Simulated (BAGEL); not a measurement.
# NCO (nco radical) at ROHF/cc-pVTZ (density fitting with qzvpp-jkfit)

Aim: the vertical doublet–quartet gap of NCO (nco radical) at ROHF/cc-pVTZ (density fitting with qzvpp-jkfit), from 2 runs. 

The calculation is run with BAGEL 1.2.2.

18 further runs of the same task are left out: 2 that didn't finish, 16 set aside as unsound or not needed.

**The experiment to reproduce.**

NIST CCCBDB quotes, for the gas: dipole moment 0.64 D.

How close the calculation comes is told below.

**1. Starting point**

NCO has 3 atoms, charge 0, and is taken as a doublet. As SMILES, `[N]=C=O`. Geometry: relaxed at PBE0-D4/def2-TZVP.

Bond lengths: N1–C2 1.222 Å, C2–O3 1.171 Å. Angles: N1–C2–O3 180.0°.

**2. A single-point energy at ROHF/cc-pVTZ (density fitting with qzvpp-jkfit)**

calc.json

```json
{ "bagel": [

{
  "title": "molecule",
  "basis": "cc-pvtz.json",
  "df_basis": "qzvpp-jkfit",
  "angstrom": "true",
  "geometry": [
    { "atom": "N", "xyz": [       0.968200,       0.423100,       0.579200 ] },
    { "atom": "C", "xyz": [      -0.013800,      -0.006000,      -0.008300 ] },
    { "atom": "O", "xyz": [      -0.954400,      -0.417100,      -0.571000 ] }
  ]
},

{ "title": "rohf", "charge": 0, "nopen": 1 },

{ "title": "print", "file": "orbitals.molden", "orbitals": "true" }

]}
```

The basis set cc-pVTZ is read from a file made from the Basis Set Exchange's data (not shown).

Launch:

```bash
BAGEL_NUM_THREADS=1 BAGEL calc.json > calc.out
```

Log:

```text
* using 1 threads per process

  ===============================================================
  ===============================================================

  *** Geometry ***

  { "atom" : "N", "xyz" : [      1.829633,      0.799543,      1.094529 ] },
  { "atom" : "C", "xyz" : [     -0.026078,     -0.011338,     -0.015685 ] },
  { "atom" : "O", "xyz" : [     -1.803555,     -0.788205,     -1.079034 ] },

  Number of auxiliary basis functions:      229

  Since a DF basis is specified, we compute 2- and 3-index integrals:
    o Being stored without compression. Storage requirement is 0.015 GB

  Number of basis functions:       90
  Number of electrons      :       21

    * METHOD: MOLECULE                             0.07

  *** Open-shell HF ***

  === Nuclear Repulsion ===
    52.2688804561

      * DIIS with orbital gradients will be used.

  === ROHF iteration (cc-pvtz.json) ===
      0       -167.06576459          0.03852260           0.03
      1       -167.11818894          0.03089417           0.03
      2       -167.13819235          0.02435973           0.03
      3       -167.17932315          0.00225485           0.03
      4       -167.17960991          0.00109299           0.03
      5       -167.17988125          0.00043280           0.03
      6       -167.17998017          0.00019418           0.03
      7       -167.18003799          0.00005681           0.03
      8       -167.18006537          0.00001939           0.03
      9       -167.18007132          0.00000730           0.03
     10       -167.18007172          0.00000324           0.03
     11       -167.18007186          0.00000228           0.03
     12       -167.18007186          0.00000077           0.03
     13       -167.18007187          0.00000026           0.03
     14       -167.18007185          0.00000012           0.03
     15       -167.18007185          0.00000007           0.03
     16       -167.18007185          0.00000003           0.03
     17       -167.18007185          0.00000002           0.03
     18       -167.18007185          0.00000001           0.03
    * SCF iteration converged.

    * S^2 (ROHF) is 0.7500

    * Permanent dipole moment:
           (    0.100235,     0.043737,     0.059990) a.u.

    * METHOD: ROHF                                 0.60

    * METHOD: PRINT                                0.02

  ===============================================================
```

Run time: 0.8 s. Hardware: 1 thread of Arm Neoverse V1, shared host.

**3. The quartet**

calc.json

```json
{ "bagel" : [

{
  "title" : "molecule",
  "basis" : "cc-pvtz.json",
  "df_basis" : "qzvpp-jkfit",
  "angstrom" : true,
  "geometry" : [
    { "atom" : "N", "xyz" : [       0.968200,       0.423100,       0.579200 ] },
    { "atom" : "C", "xyz" : [      -0.013800,      -0.006000,      -0.008300 ] },
    { "atom" : "O", "xyz" : [      -0.954400,      -0.417100,      -0.571000 ] }
  ]
},

{
  "title" : "rohf",
  "nopen" : 3
},

{
  "title" : "print",
  "file" : "orbitals.molden",
  "orbitals" : true
}

]}
```

The basis set cc-pVTZ is read from a file made from the Basis Set Exchange's data (not shown).

Launch:

```bash
BAGEL_NUM_THREADS=1 BAGEL calc.json > calc.out
```

Log:

```text
* using 1 threads per process

  ===============================================================
  ===============================================================

  *** Geometry ***

  { "atom" : "N", "xyz" : [      1.829633,      0.799543,      1.094529 ] },
  { "atom" : "C", "xyz" : [     -0.026078,     -0.011338,     -0.015685 ] },
  { "atom" : "O", "xyz" : [     -1.803555,     -0.788205,     -1.079034 ] },

  Number of auxiliary basis functions:      229

  Since a DF basis is specified, we compute 2- and 3-index integrals:
    o Being stored without compression. Storage requirement is 0.015 GB

  Number of basis functions:       90
  Number of electrons      :       21

    * METHOD: MOLECULE                             0.07

  *** Open-shell HF ***

  === Nuclear Repulsion ===
    52.2688804561

      * DIIS with orbital gradients will be used.

  === ROHF iteration (cc-pvtz.json) ===
      0       -166.83993779          0.03414684           0.03
      1       -166.87147874          0.03408442           0.03
      2       -166.88353735          0.02957427           0.03
      3       -166.95403430          0.00258291           0.03
      4       -166.95454392          0.00100151           0.03
      5       -166.95506913          0.00044211           0.03
      6       -166.95519542          0.00011639           0.03
      7       -166.95529634          0.00003062           0.03
      8       -166.95530793          0.00001408           0.03
      9       -166.95530646          0.00000704           0.03
     10       -166.95530575          0.00000426           0.03
     11       -166.95530610          0.00000302           0.03
     12       -166.95530596          0.00000227           0.03
     13       -166.95530611          0.00000165           0.03
     14       -166.95530624          0.00000067           0.03
     15       -166.95530628          0.00000027           0.03
     16       -166.95530623          0.00000015           0.03
     17       -166.95530622          0.00000007           0.03
     18       -166.95530621          0.00000003           0.03
     19       -166.95530621          0.00000002           0.03
     20       -166.95530622          0.00000001           0.03
    * SCF iteration converged.

    * S^2 (ROHF) is 3.7500

    * Permanent dipole moment:
           (   -0.351982,    -0.153578,    -0.210659) a.u.

    * METHOD: ROHF                                 0.72

    * METHOD: PRINT                                0.02

  ===============================================================
```

It took 0.93 s on 1 thread of Arm Neoverse V1, shared host.

**4. What came out**

At ROHF/cc-pVTZ (density fitting with qzvpp-jkfit):

| quantity | value |
| --- | --- |
| doublet: total energy | -167.18007 Eh |
| doublet: dipole moment | 0.32 D |
| doublet: ⟨S²⟩ | 0.750 |
| quartet: total energy | -166.95531 Eh |
| quartet: dipole moment | 1.11 D |
| quartet: ⟨S²⟩ | 3.750 |
| vertical energy of the quartet above the doublet | 6.116 eV |

In words: At this shape the quartet lies 6.12 eV (141 kcal/mol) above the doublet. Experiment gives 0.64 D for the dipole moment (NIST CCCBDB), so the computed value is 0.32 D (50 %) too low.
